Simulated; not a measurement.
# SiH2 (singlet): trial inputs and their diagnosis at scale of all distances = 1.472

4 inputs are run for SiH2 (singlet) as typed; the log has to tell whether the result can be used and what must change.

The runs use an electronic-structure code, Gaussian basis; the settings change from run to run.

16 further runs of the same task are left out: 2 for a mislabelled method, 10 that didn't finish, 4 set aside as unsound or not needed.

## Step 1: What is computed

The geometry derives from a PBE0/def2-TZVP stationary point (not a proven minimum). All distances are scaled together.

3 atoms, charge 0, spin multiplicity 1.

Atoms are counted from 1 here; the program's logs count them from 0.

No contacts short enough for the rule that draws bonds.

## Step 2: Input 1

Contents of in.yaml:

```yaml
crystal:
  periodic: [false, false, false]
  atoms:
    - {symbol: Si, position_ang: [0.000000, -0.105214, 0.000000]}
    - {symbol: H, position_ang: [0.000000, 1.465857, -1.604498]}
    - {symbol: H, position_ang: [0.000000, 1.465857, 1.604498]}
basis:
  gaussian: {orbitals: "6-31G*"}
correlation: {active_space: {window: {electrons: 2, orbitals: 200}}}
```

The run is started by

```sh
$ dft run in.yaml --threads 1 --pin off --events-out ev --progress --plain --max-ram 2393MiB
```

Standard output:

```text
Functional definition: HF
  name "HF"
  cite "Fock, Z. Phys. 61, 126 (1930) doi:10.1007/BF01340294"
  parent pbe
  exchange = exact_x
  correlation = 0
229 factors; integrals over basis functions are off by at most 3.0e-4 eV
mean field evaluation 1: about -7886.6319 eV, gradient 1.0e1 eV
mean field evaluation 2: about -7886.6323 eV, gradient 1.0e1 eV
mean field evaluation 4: about -7887.4575 eV, gradient 8.1e-1 eV
mean field evaluation 8: about -7887.4641 eV, gradient 5.1e-4 eV
mean field evaluation 16: about -7879.1814 eV, gradient 3.2e-2 eV
mean field evaluation 32: about -7887.4640 eV, gradient 1.0e-1 eV
mean field -7887.46413141 eV, -289.8589605142 hartree, gradient 2.1e-6 eV, S^2 0.000000; 3 other end points of the search recorded, 0 dependent functions left out
reference -7887.46413141 eV, -289.8589605142 hartree; 8, 8 occupied and 15, 15 virtual orbitals, 229 factors
Error: 2 electrons in 200 orbitals form no window around the highest filled level of the reference
```

Wall time 0.12 s (1 thread of Arm Neoverse V1, shared host).

What is wrong: The run stopped with an error. The active window can't be built from these electrons and orbitals. Fix: choose counts that fit the spin, the electrons and the basis.

## Step 3: Input 2

Contents of in.yaml:

```yaml
crystal:
  periodic: [false, false, false]
  atoms:
    - {symbol: Si, position_ang: [0.000000, -0.105214, 0.000000]}
    - {symbol: H, position_ang: [0.000000, 1.465857, -1.604498]}
    - {symbol: H, position_ang: [0.000000, 1.465857, 1.604498]}
basis:
  gaussian: {orbitals: "6-31G*"}
correlation: {method: fic_mrcisd_q, electrons: outside_noble_gas, active_space: {window: {electrons: 2, orbitals: 2}}}
magnetization: {spin_polarized: true, initial_magnetization: 0}
```

The command is unchanged.

Standard output:

```text
Error: invalid value for `correlation.active_space`: it starts from restricted Hartree–Fock orbitals; set hamiltonian.xc: hf without magnetization.spin_polarized
```

It took 0.03 s on 1 thread of Arm Neoverse V1, shared host.

What is wrong: The run was refused. An active space is asked on unrestricted orbitals. Cure: drop spin_polarized: true.

## Step 4: Input 3

Contents of in.yaml:

```yaml
crystal:
  periodic: [false, false, false]
  atoms:
    - {symbol: Si, position_ang: [0.000000, -0.105214, 0.000000]}
    - {symbol: H, position_ang: [0.000000, 1.465857, -1.604498]}
    - {symbol: H, position_ang: [0.000000, 1.465857, 1.604498]}
basis:
  gaussian: {orbitals: aug-cc-pVTZ, point_charges: [{charge: 0.50, position_ang: [4.343, 0.761, -0.897]}]}
magnetization: {spin_polarized: false}
correlation: {method: ccsdtq, electrons: all}
scf: {lower_state_search: off}
output: {forces: true}
```

The command is unchanged.

Standard output:

```text
Functional definition: HF
  name "HF"
  cite "Fock, Z. Phys. 61, 126 (1930) doi:10.1007/BF01340294"
  parent pbe
  exchange = exact_x
  correlation = 0
these checks for a lower state are left out or cut short: starts, cluster_reference, orbital_swaps, neighbouring_geometries, increment
1137 factors; integrals over basis functions are off by at most 1.9e-7 eV
mean field evaluation 1: about -7887.4208 eV, gradient 1.1e1 eV
mean field evaluation 2: about -7887.4211 eV, gradient 1.1e1 eV
mean field evaluation 4: about -7888.3695 eV, gradient 1.2e0 eV
mean field evaluation 8: about -7888.3858 eV, gradient 1.7e-3 eV
mean field -7888.38576039 eV, -289.8928297546 hartree, gradient 2.7e-6 eV, S^2 0.000000; 0 other end points of the search recorded, 0 dependent functions left out; unrestricted orbitals would lower it
reference -7888.38576039 eV, -289.8928297546 hartree; 8, 8 occupied and 88, 88 virtual orbitals, 1137 factors
Error: the run needs more than the 2.33 GiB of memory given, because the steps of its equations don't fit beside its arrays
refused for memory
```

It took 6 s on 1 thread of Arm Neoverse V1, shared host; peak memory 0.74 GiB.

Diagnosis: The run was refused for memory. The method is too large for the memory allowed. Fix: freeze cores, shrink the basis or take a lower level.

## Step 5: Input 4

Contents of in.yaml:

```yaml
crystal:
  periodic: [false, false, false]
  atoms:
    - {symbol: Si, position_ang: [0.050000, 1.515857, -1.304498]}
    - {symbol: H, position_ang: [0.000000, 1.465857, -1.604498]}
    - {symbol: H, position_ang: [0.000000, 1.465857, 1.604498]}
basis:
  gaussian: {orbitals: pcseg-2}
magnetization: {spin_polarized: false}
hamiltonian: {xc: {name: r2SCAN}, pseudopotentials: {relativity: none}}
correlation: {method: bccd, electrons: valence}
accuracy: high
```

Same command.

Standard output:

```text
Functional definition: r2SCAN
  name "r2SCAN"
  cite "Furness, Kaplan, Ning, Perdew & Sun, J. Phys. Chem. Lett. 11, 8208 (2020) doi:10.1021/acs.jpclett.0c02405"
  cite "Furness, Kaplan, Ning, Perdew & Sun, J. Phys. Chem. Lett. 11, 9248 (2020) doi:10.1021/acs.jpclett.0c03077"
  parent r2scan
  parameter k0 = 0.174
  parameter k1 = 0.065
  parameter a1 = 4.9479
  exchange = r2scan_x(k0 = k0, k1 = k1, a1 = a1)
  correlation = r2scan_c
740 factors; integrals over basis functions are off by at most 3.0e-9 eV
mean field evaluation 1: about -7738.5383 eV, gradient 2.8e1 eV
mean field evaluation 2: about -7738.5244 eV, gradient 2.8e1 eV
mean field evaluation 4: about -7736.4345 eV, gradient 2.1e1 eV
mean field evaluation 8: about -7740.8305 eV, gradient 6.1e0 eV
mean field evaluation 16: about -7741.0282 eV, gradient 1.1e-1 eV
mean field evaluation 32: about -7736.5827 eV, gradient 1.2e1 eV
mean field evaluation 64: about -7741.0282 eV, gradient 3.8e-1 eV
mean field evaluation 96: about -7735.8986 eV, gradient 2.2e1 eV
mean field -7741.02855974 eV, -284.4775525127 hartree, gradient 2.9e-9 eV, S^2 0.000000; 9 other end points of the search recorded, 0 dependent functions left out; unrestricted orbitals would lower it
mean field evaluation 128: about -7728.1147 eV, gradient 1.4e0 eV
unrestricted determinant -7728.13620987 eV, -284.0037673939 hartree, S^2 1.9187
5 core orbitals not correlated: weight in the atoms' cores, before any rotation towards them, 0.995 or more for the frozen orbitals, at most 0.001 for the correlated occupied ones
reference -7724.35266497 eV, -283.8647246834 hartree; 3, 3 occupied and 54, 54 virtual orbitals, 740 factors
second order -4.07501687 eV of doubles, -0.20298105 eV of singles
cycle   1  -4.69442714 eV  change   -4.3e-1 eV  update   1.4e-1
cycle   2  -5.03121004 eV  change   -3.4e-1 eV  update   8.9e-2
cycle   3  -5.39293037 eV  change   -3.6e-1 eV  update   6.4e-2
cycle   4  -5.37981167 eV  change    1.3e-2 eV  update   2.7e-2
cycle   5  -5.41152565 eV  change   -3.2e-2 eV  update   2.1e-2
cycle   6  -5.45459135 eV  change   -4.3e-2 eV  update   1.7e-2
cycle   7  -5.46765910 eV  change   -1.3e-2 eV  update   1.2e-2
cycle   8  -5.47486040 eV  change   -7.2e-3 eV  update   9.7e-3
cycle   9  -5.48914832 eV  change   -1.4e-2 eV  update   8.2e-3
cycle  10  -5.48308790 eV  change    6.1e-3 eV  update   7.6e-3
cycle  11  -5.51399942 eV  change   -3.1e-2 eV  update   6.5e-3
cycle  12  -5.51277664 eV  change    1.2e-3 eV  update   6.7e-3
cycle  13  -5.50858930 eV  change    4.2e-3 eV  update   5.4e-3
cycle  14  -5.49562789 eV  change    1.3e-2 eV  update   3.1e-3
cycle  15  -5.50231614 eV  change   -6.7e-3 eV  update   1.1e-3
cycle  16  -5.49052850 eV  change    1.2e-2 eV  update   1.4e-3
cycle  17  -5.49405687 eV  change   -3.5e-3 eV  update   8.8e-4
cycle  18  -5.49439083 eV  change   -3.3e-4 eV  update   9.7e-5
cycle  19  -5.49453981 eV  change   -1.5e-4 eV  update   3.0e-5
cycle  20  -5.49437933 eV  change    1.6e-4 eV  update   3.2e-5
cycle  21  -5.49437381 eV  change    5.5e-6 eV  update   3.5e-6
cycle  22  -5.49438213 eV  change   -8.3e-6 eV  update   1.9e-6
cycle  23  -5.49437856 eV  change    3.6e-6 eV  update   7.1e-7
cycle  24  -5.49437837 eV  change    1.9e-7 eV  update   2.0e-7
cycle  25  -5.49437869 eV  change   -3.2e-7 eV  update   1.7e-7
cycle  26  -5.49437855 eV  change    1.4e-7 eV  update   1.1e-7
cycle  27  -5.49437867 eV  change   -1.2e-7 eV  update   8.0e-8
cycle  28  -5.49437903 eV  change   -3.6e-7 eV  update   3.9e-7
cycle  29  -5.49437915 eV  change   -1.2e-7 eV  update   2.7e-7
cycle  30  -5.49437910 eV  change    5.0e-8 eV  update   1.5e-7
cycle  31  -5.49437911 eV  change   -1.3e-8 eV  update   8.1e-8
cycle  32  -5.49437915 eV  change   -3.8e-8 eV  update   5.2e-8
cycle  33  -5.49437918 eV  change   -3.1e-8 eV  update   3.3e-8
cycle  34  -5.49437922 eV  change   -4.0e-8 eV  update   2.7e-8
cycle  35  -5.49437926 eV  change   -3.4e-8 eV  update   1.7e-8
cycle  36  -5.49437928 eV  change   -2.2e-8 eV  update   8.0e-9
cycle  37  -5.49437928 eV  change   -2.1e-9 eV  update   1.9e-9
cycle  38  -5.49437928 eV  change   8.1e-10 eV  update   1.2e-9
cycle  39  -5.49437928 eV  change   9.1e-10 eV  update  8.2e-10
cycle  40  -5.49437928 eV  change    2.5e-9 eV  update  5.7e-10
cycle  41  -5.49437928 eV  change   3.3e-10 eV  update  1.7e-10
WARN: the results are in doubt because among natural orbitals full CI differs from the method by -0.136 eV
Total energy: -7729.84704425 eV, -284.0666393976 hartree
In doubt: among natural orbitals full CI differs from the method by -0.136 eV
```

It took 15 s on 1 thread of Arm Neoverse V1, shared host.

Diagnosis: The run converged, which proves nothing about the input. One atom lies on top of another. The shortest distance is 0.31 Å, against 2.25 Å in the geometry of step 1. Its energy belongs to another geometry. Fix: restore its position.

## Step 6: How the runs ended

```tsv
input	level	ended	cause	time
1	CASSCF(2,200)/6-31G*	stopped by an error	the active window can't be built from these electrons and orbitals	0.12 s
2	MRCISD+Q(2,2)/6-31G*	refused	an active space is asked on unrestricted orbitals	0.03 s
3	CCSDTQ on RHF/aug-cc-pVTZ	out of memory	the method is too large for the memory allowed	6 s
4	BCCD/pcseg-2	converged	one atom lies on top of another	15 s
```

1 stopped by an error, 1 refused, 1 out of memory, 1 converged. The input that converges on a wrong geometry or spin is the dangerous one: no error points at it, so geometry and ⟨S²⟩ have to be checked.
